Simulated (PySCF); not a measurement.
# B3LYP/cc-pVDZ run of C4H4 (1-buten-3-yne)

What is the energy change on altering one bond length of C4H4 (1-buten-3-yne) at B3LYP/cc-pVDZ? Input form: a Python script.

The calculation is run with PySCF 2.14.0.

1 further run of the same task is left out (set aside as unsound or not needed).

**The experiment to reproduce.**

From NIST CCCBDB, for the gas: dipole moment 0.22 D.

How close the calculation comes is told below.

### Step 1. The molecule

C4H4 has 8 atoms, charge 0, and is taken as a singlet. SMILES: `C#CC=C`. Geometry: relaxed at PBE0-D4/def2-TZVP.

Bond lengths: C1–C2 1.203 Å, C2–C3 1.418 Å, C3–C4 1.332 Å, C1–H5 1.064 Å, C3–H6 1.087 Å, C4–H7 1.083 Å, C4–H8 1.083 Å. Angles: C1–C2–C3 178.4°, C2–C3–C4 124.2°, C2–C1–H5 179.5°, C2–C3–H6 116.0°, C4–C3–H6 119.8°, C3–C4–H7 120.7°, C3–C4–H8 121.4°, H7–C4–H8 117.8°.

### Step 2. A single-point energy at B3LYP/cc-pVDZ

The input, run.py:

```python
from pyscf import gto, dft

system = gto.M(
    atom='''
C   -1.091410   1.580200  -0.894340
C   -0.344360   0.836000  -0.315100
C    0.557310  -0.009980   0.378930
C    0.447630  -1.336260   0.433930
H   -1.757270   2.231190  -1.409380
H    1.379720   0.485740   0.888310
H    1.169620  -1.929270   0.981270
H   -0.361240  -1.857610  -0.063610
''',
    basis='cc-pvdz',
    verbose=3,
    max_memory=1860,
)

mf = dft.RKS(system, xc='b3lyp')
mf.grids.level = 5
mf.conv_tol = 1e-10
mf.kernel()
if not mf.converged:
    mf = mf.newton().run(mf.mo_coeff, mf.mo_occ)

etot = mf.e_tot
print('E = %.10f Eh' % etot)
```

Launch:

```sh
OMP_NUM_THREADS=1 python run.py
```

What it wrote:

```text
converged SCF energy = -154.743397718932
E = -154.7433977189 Eh
```

Wall time 13 s (1 thread of Arm Neoverse V2, shared host); peak memory 0.38 GiB.

### Step 3. The distorted shape at the same level

The input, job.py:

```python
from pyscf import gto, dft

mol = gto.M(
    atom=[
    ('C', (-0.991517, 1.482537, -0.817073)),
    ('C', (-0.244467, 0.738337, -0.237833)),
    ('C', (0.657203, -0.107643, 0.456197)),
    ('C', (0.547523, -1.433923, 0.511197)),
    ('H', (-1.757270, 2.231190, -1.409380)),
    ('H', (1.479613, 0.388077, 0.965577)),
    ('H', (1.269513, -2.026933, 1.058537)),
    ('H', (-0.261347, -1.955273, 0.013657)),
],
    spin=0,
    max_memory=1860,
    verbose=3,
    basis='cc-pvdz',
)

mf = dft.RKS(mol)
mf.xc = 'b3lyp'
mf.conv_tol = 1e-10
mf.grids.level = 5
mf.kernel()
if not mf.converged:
    mf = mf.newton().run(mf.mo_coeff, mf.mo_occ)

etot = mf.e_tot
print('Final energy', etot)
```

Launch:

```sh
OMP_NUM_THREADS=1 python job.py
```

What it wrote:

```text
converged SCF energy = -154.730484997473
Final energy -154.73048499747262
```

Run time: 14 s. Hardware: 1 thread of Arm Neoverse V2, shared host; peak memory 0.37 GiB.

### Step 4. Outcome

Level: B3LYP/cc-pVDZ.

```
                                                         quantity          value
                                        first shape: total energy  -154.74340 Eh
                                       first shape: dipole moment         0.36 D
                                         first shape: HOMO energy       -6.79 eV
                                         first shape: LUMO energy       -0.90 eV
                                       first shape: HOMO–LUMO gap        5.89 eV
                                    distorted shape: total energy  -154.73048 Eh
                                   distorted shape: dipole moment         0.19 D
                                     distorted shape: HOMO energy       -6.76 eV
                                     distorted shape: LUMO energy       -0.86 eV
                                   distorted shape: HOMO–LUMO gap        5.90 eV
energy change with the C1–H5 bond stretched from 1.064 to 1.224 Å       0.351 eV
```

With the C1–H5 bond stretched from 1.064 to 1.224 Å the energy rises by 0.35 eV (33.9 kJ/mol). The first shape isn't relaxed at this level, so the change isn't measured from a minimum. Mulliken charges (first shape) run from -0.41 on C1 to +0.46 on C2. Experiment gives 0.22 D for the dipole moment (NIST CCCBDB), so the computed value is 0.14 D (64 %) too high.
